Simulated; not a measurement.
# B₂H₅ (doublet): one geometry, many settings at distance B1–H4 along a hydrogen transfer = 1.392 Å, part 2 of 2

Gaussian basis; the settings change from run to run. Earlier steps stand in the parts before.

**7. CCSDT on ROHF/6-31G**

in.yaml

```yaml
crystal:
  periodic: [false, false, false]
  atoms:
    - {symbol: B, position_ang: [-1.517674, 0.000000, 0.000000]}
    - {symbol: H, position_ang: [-2.114407, 1.033571, 0.000000]}
    - {symbol: H, position_ang: [-2.114407, -1.033571, 0.000000]}
    - {symbol: H, position_ang: [-0.125674, 0.000000, 0.000000]}
    - {symbol: B, position_ang: [1.541326, 0.000000, 0.000000]}
    - {symbol: H, position_ang: [2.050399, 0.000000, 1.077008]}
    - {symbol: H, position_ang: [2.050399, 0.000000, -1.077008]}
basis:
  gaussian: {orbitals: 6-31G, point_charges: [{charge: -1.00, position_ang: [4.863, -0.869, 0.171]}]}
magnetization: {spin_polarized: false, initial_magnetization: 1}
correlation: {method: ccsdt, electrons: all, diis_vectors: 4}
```

Run with:

```bash
$ dft run in.yaml --threads 1 --pin off --events-out ev --progress --plain --max-ram 2393MiB
```

Output:

```text
Functional definition: HF
  name "HF"
  cite "Fock, Z. Phys. 61, 126 (1930) doi:10.1007/BF01340294"
  parent pbe
  exchange = exact_x
  correlation = 0
657 factors; integrals over basis functions are off by at most 1.2e-7 eV
mean field evaluation 1: about -1414.5625 eV, gradient 2.0e1 eV
mean field evaluation 2: about -1414.5556 eV, gradient 2.0e1 eV
mean field evaluation 4: about -1416.0774 eV, gradient 9.9e0 eV
mean field evaluation 8: about -1416.6488 eV, gradient 5.0e-2 eV
mean field evaluation 16: about -1416.6295 eV, gradient 1.9e0 eV
mean field evaluation 32: about -1416.9023 eV, gradient 3.6e0 eV
mean field evaluation 64: about -1416.6480 eV, gradient 1.8e-3 eV
mean field evaluation 96: about -1416.4739 eV, gradient 9.5e-2 eV
mean field -1416.99034464 eV, -52.0734346951 hartree, gradient 1.5e-6 eV, S^2 0.750000; 11 other end points of the search recorded, 0 dependent functions left out
mean field evaluation 128: about -1417.1016 eV, gradient 1.3e0 eV
mean field evaluation 160: about -1417.0944 eV, gradient 5.8e-1 eV
determinant -1416.99034464 eV, -52.0734346951 hartree, with singles and doubles -1420.80482296 eV, -52.2136141878 hartree
determinant -1416.64799908 eV, -52.0608537275 hartree, with singles and doubles -1420.62824867 eV, -52.2071252022 hartree
determinant -1416.47159143 eV, -52.0543708662 hartree, with singles and doubles -1420.39762816 eV, -52.1986500549 hartree
determinant -1416.99034464 eV, -52.0734346951 hartree, with singles and doubles -1420.80486518 eV, -52.2136157393 hartree
determinant -1416.64799908 eV, -52.0608537275 hartree, with singles and doubles -1420.62863093 eV, -52.2071392501 hartree
determinant -1416.47159143 eV, -52.0543708662 hartree, with singles and doubles -1420.39752680 eV, -52.1986463297 hartree
reference -1416.99034464 eV, -52.0734346951 hartree; 8, 7 occupied and 20, 21 virtual orbitals, 657 factors
second order -2.85449222 eV of doubles, -0.06217180 eV of singles
cycle   1  -3.53911883 eV  change   -6.2e-1 eV  update   6.2e-2
cycle   2  -3.86748579 eV  change   -3.3e-1 eV  update   2.7e-2
cycle   3  -3.88910602 eV  change   -2.2e-2 eV  update   8.8e-3
cycle   4  -3.89340360 eV  change   -4.3e-3 eV  update   3.9e-3
cycle   5  -3.89308124 eV  change    3.2e-4 eV  update   1.7e-3
cycle   6  -3.89265365 eV  change    4.3e-4 eV  update   9.5e-4
cycle   7  -3.89256922 eV  change    8.4e-5 eV  update   7.4e-4
cycle   8  -3.89260977 eV  change   -4.1e-5 eV  update   6.5e-4
cycle   9  -3.89272661 eV  change   -1.2e-4 eV  update   6.0e-4
cycle  10  -3.89294160 eV  change   -2.1e-4 eV  update   5.4e-4
cycle  11  -3.89306834 eV  change   -1.3e-4 eV  update   4.2e-4
cycle  12  -3.89309574 eV  change   -2.7e-5 eV  update   2.7e-4
cycle  13  -3.89310344 eV  change   -7.7e-6 eV  update   1.5e-4
cycle  14  -3.89311769 eV  change   -1.4e-5 eV  update   9.4e-5
cycle  15  -3.89313603 eV  change   -1.8e-5 eV  update   6.7e-5
cycle  16  -3.89315120 eV  change   -1.5e-5 eV  update   5.5e-5
cycle  17  -3.89316020 eV  change   -9.0e-6 eV  update   4.9e-5
cycle  18  -3.89316240 eV  change   -2.2e-6 eV  update   4.6e-5
cycle  19  -3.89316133 eV  change    1.1e-6 eV  update   4.5e-5
cycle  20  -3.89315653 eV  change    4.8e-6 eV  update   4.3e-5
cycle  21  -3.89314866 eV  change    7.9e-6 eV  update   4.1e-5
cycle  22  -3.89314310 eV  change    5.6e-6 eV  update   3.7e-5
cycle  23  -3.89314545 eV  change   -2.3e-6 eV  update   3.0e-5
cycle  24  -3.89315345 eV  change   -8.0e-6 eV  update   2.1e-5
cycle  25  -3.89316016 eV  change   -6.7e-6 eV  update   1.4e-5
cycle  26  -3.89316494 eV  change   -4.8e-6 eV  update   9.2e-6
cycle  27  -3.89316656 eV  change   -1.6e-6 eV  update   6.0e-6
cycle  28  -3.89316680 eV  change   -2.3e-7 eV  update   4.1e-6
cycle  29  -3.89316636 eV  change    4.4e-7 eV  update   3.1e-6
cycle  30  -3.89316587 eV  change    4.9e-7 eV  update   2.7e-6
cycle  31  -3.89316552 eV  change    3.5e-7 eV  update   2.5e-6
cycle  32  -3.89316526 eV  change    2.6e-7 eV  update   2.4e-6
cycle  33  -3.89316512 eV  change    1.4e-7 eV  update   2.3e-6
cycle  34  -3.89316513 eV  change   -5.5e-9 eV  update   2.3e-6
cycle  35  -3.89316533 eV  change   -2.1e-7 eV  update   2.1e-6
cycle  36  -3.89316556 eV  change   -2.3e-7 eV  update   1.9e-6
cycle  37  -3.89316589 eV  change   -3.3e-7 eV  update   1.6e-6
Total energy: -1420.88351053 eV, -52.2165059027 hartree
```

Wall time 23 s (1 thread of Arm Neoverse V2, shared host).

From the report: correlation -3.8932 eV; T1 0.015; largest double amplitude 0.05.

**8. NEVPT2(5,6)/6-31G**

Changes to in.yaml since step 7:

```diff
@@ -11,4 +11,6 @@
 basis:
-  gaussian: {orbitals: 6-31G, point_charges: [{charge: -1.00, position_ang: [4.863, -0.869, 0.171]}]}
+  gaussian: {orbitals: 6-31G}
 magnetization: {spin_polarized: false, initial_magnetization: 1}
-correlation: {method: ccsdt, electrons: all, diis_vectors: 4}
+correlation: {method: sc_nevpt2, electrons: outside_noble_gas, active_space: {window: {electrons: 5, orbitals: 6}}}
+scf: {lower_state_search: off}
+output: {forces: true}
```

Same command.

Output:

```text
Functional definition: HF
  name "HF"
  cite "Fock, Z. Phys. 61, 126 (1930) doi:10.1007/BF01340294"
  parent pbe
  exchange = exact_x
  correlation = 0
these checks for a lower state are left out or cut short: stability, starts, cluster_reference, orbital_swaps, neighbouring_geometries, increment
412 factors; integrals over basis functions are off by at most 2.7e-4 eV
mean field evaluation 1: about -1415.9261 eV, gradient 1.1e1 eV
mean field evaluation 2: about -1415.9178 eV, gradient 1.1e1 eV
mean field evaluation 4: about -1416.9014 eV, gradient 6.4e-1 eV
mean field evaluation 8: about -1416.9124 eV, gradient 5.6e-3 eV
mean field -1416.91236456 eV, -52.0705689798 hartree, gradient 9.0e-6 eV, S^2 0.750000; 0 other end points of the search recorded, 0 dependent functions left out
reference -1416.91236456 eV, -52.0705689798 hartree; 8, 7 occupied and 20, 21 virtual orbitals, 412 factors
state -1417.99871889 eV, -52.1104917653 hartree
state -1417.99871889 eV, -52.1104917653 hartree; corrected -1420.00295156 eV, -52.1841459572 hartree
the calculation of the forces begins
WARN: the results are in doubt because the forces break the atoms' symmetry
Total energy: -1420.00295156 eV, -52.1841459572 hartree
Atom 0 at    -1.517674     0.000000     0.000000 Å, force     0.758234     0.243685    -0.000000 eV/Å
Atom 1 at    -2.114407     1.033571     0.000000 Å, force    -0.011087     0.131043     0.000000 eV/Å
Atom 2 at    -2.114407    -1.033571     0.000000 Å, force    -0.157683    -0.376166    -0.000000 eV/Å
Atom 3 at    -0.125674     0.000000     0.000000 Å, force    -1.438315    -0.001771     0.000000 eV/Å
Atom 4 at     1.541326     0.000000     0.000000 Å, force     0.318036     0.007351     0.000000 eV/Å
Atom 5 at     2.050399     0.000000     1.077008 Å, force     0.265407    -0.002071     0.014562 eV/Å
Atom 6 at     2.050399     0.000000    -1.077008 Å, force     0.265407    -0.002071    -0.014562 eV/Å
Dipole moment:     0.022231    -0.002585     0.000000 e Å
In doubt: the forces break the atoms' symmetry
Checks for a lower state left out: stability, starts, cluster_reference, orbital_swaps, neighbouring_geometries, increment
```

Wall time 0.75 s (1 thread of Arm Neoverse V2, shared host).

From the report: 300 determinants; active occupations 1.98, 1.97, 1.00, 0.03, 0.02, 0.00. The program marks this result as in doubt; its last lines say why.

**9. CCSD(T) on UHF/cc-pVDZ**

Changes to in.yaml since step 8:

```diff
@@ -11,6 +11,5 @@
 basis:
-  gaussian: {orbitals: 6-31G}
-magnetization: {spin_polarized: false, initial_magnetization: 1}
-correlation: {method: sc_nevpt2, electrons: outside_noble_gas, active_space: {window: {electrons: 5, orbitals: 6}}}
-scf: {lower_state_search: off}
+  gaussian: {orbitals: cc-pVDZ}
+magnetization: {spin_polarized: true, initial_magnetization: 1}
+correlation: {method: ccsd_t, electrons: all}
 output: {forces: true}
```

Same command.

Output:

```text
Functional definition: HF
  name "HF"
  cite "Fock, Z. Phys. 61, 126 (1930) doi:10.1007/BF01340294"
  parent pbe
  exchange = exact_x
  correlation = 0
477 factors; integrals over basis functions are off by at most 1.5e-3 eV
mean field evaluation 1: about -1416.5677 eV, gradient 9.9e0 eV
mean field evaluation 2: about -1416.5671 eV, gradient 9.9e0 eV
mean field evaluation 4: about -1417.7871 eV, gradient 9.2e-1 eV
mean field evaluation 8: about -1417.8044 eV, gradient 2.7e-3 eV
mean field evaluation 16: about -1417.8054 eV, gradient 3.2e-2 eV
mean field evaluation 32: about -1417.5623 eV, gradient 1.1e-5 eV
mean field evaluation 64: about -1417.5396 eV, gradient 1.3e0 eV
mean field evaluation 96: about -1417.5623 eV, gradient 2.8e-4 eV
mean field evaluation 128: about -1416.6298 eV, gradient 8.8e-2 eV
mean field evaluation 160: about -1417.7706 eV, gradient 1.4e0 eV
mean field evaluation 192: about -1417.5623 eV, gradient 1.2e-2 eV
mean field -1417.80436620 eV, -52.1033494354 hartree, gradient 1.5e-6 eV, S^2 0.771881; 11 other end points of the search recorded, 0 dependent functions left out
determinant -1417.80436620 eV, -52.1033494354 hartree, with singles and doubles -1423.71546612 eV, -52.3205783508 hartree
determinant -1417.56229166 eV, -52.0944533604 hartree, with singles and doubles -1423.53449262 eV, -52.3139276975 hartree
determinant -1416.63058805 eV, -52.0602138842 hartree, with singles and doubles -1422.76789570 eV, -52.2857557803 hartree
determinant -1417.80436620 eV, -52.1033494354 hartree, with singles and doubles -1423.71551118 eV, -52.3205800069 hartree
determinant -1417.56229166 eV, -52.0944533604 hartree, with singles and doubles -1423.53475522 eV, -52.3139373478 hartree
reference -1417.80436620 eV, -52.1033494354 hartree; 8, 7 occupied and 45, 46 virtual orbitals, 477 factors
second order -4.68157022 eV of doubles, -0.00000000 eV of singles
cycle   1  -5.91115132 eV  change   -6.3e-6 eV  update   2.6e-6
cycle   2  -5.91115402 eV  change   -2.7e-6 eV  update   1.5e-6
cycle   3  -5.91115576 eV  change   -1.7e-6 eV  update   8.4e-7
cycle   4  -5.91115503 eV  change    7.3e-7 eV  update   2.3e-7
cycle   5  -5.91115487 eV  change    1.6e-7 eV  update   9.1e-8
perturbative correction -0.10701782 eV, -0.0039328323 hartree
the calculation of the forces begins
Total energy: -1423.82253888 eV, -52.3245132023 hartree
Atom 0 at    -1.517674     0.000000     0.000000 Å, force     1.073359    -0.000000     0.000000 eV/Å
Atom 1 at    -2.114407     1.033571     0.000000 Å, force    -0.175043     0.409357    -0.000000 eV/Å
Atom 2 at    -2.114407    -1.033571     0.000000 Å, force    -0.175043    -0.409357    -0.000000 eV/Å
Atom 3 at    -0.125674     0.000000     0.000000 Å, force    -1.313694     0.000000     0.000000 eV/Å
Atom 4 at     1.541326     0.000000     0.000000 Å, force    -0.162459     0.000000    -0.000000 eV/Å
Atom 5 at     2.050399     0.000000     1.077008 Å, force     0.376440    -0.000000     0.300174 eV/Å
Atom 6 at     2.050399     0.000000    -1.077008 Å, force     0.376440    -0.000000    -0.300174 eV/Å
Dipole moment:     0.021122    -0.000000     0.000000 e Å
```

Run time: 17 s. Hardware: 1 thread of Arm Neoverse V2, shared host.

From the report: ⟨S²⟩ of the determinant 0.772 (pure doublet: 0.75); correlation -6.0182 eV; T1 0.009; largest double amplitude 0.05.

**10. All runs side by side**

 † marks a result that the program doubts.

| level | correlated | functions | energy (eV) | time |
| --- | --- | --- | --- | --- |
| BCCD(T) on ROHF/def2-SVP | outside noble gas | 53 | -1422.5063 | 1.9 s |
| MP2 on ROHF/STO-3G | all | 15 | -1401.4359 | 0.15 s |
| MP2 on ROHF/cc-pVDZ | all | 53 | -1422.5000 | 1.4 s |
| MP2 on ROHF/def2-SVP | valence | 53 | -1421.2318 | 1.4 s |
| CASSCF(3,2)/6-31G* (mean of several states) |  | 40 | -1413.3081 | 1.1 s |
| CCSDT on ROHF/6-31G (beside a point charge) | all | 28 | -1420.8835 | 23 s |
| NEVPT2(5,6)/6-31G † | outside noble gas | 28 | -1420.0030 | 0.75 s |
| CCSD(T) on UHF/cc-pVDZ | all | 53 | -1423.8225 | 17 s |

**11. Summary of results**

The summary covers parts 1 to 2.

| quantity | value |
| --- | --- |
| runs | 8 |
| quickest | MP2 on ROHF/STO-3G, 0.15 s |
| slowest | CCSDT on ROHF/6-31G (beside a point charge), 23 s |

**Reading.** Total energies in different bases, with other cores or another treatment of relativity can't be set against each other. CCSDT on ROHF/6-31G (beside a point charge) took 154 times as long as MP2 on ROHF/STO-3G; the jobs differ in more than the method.
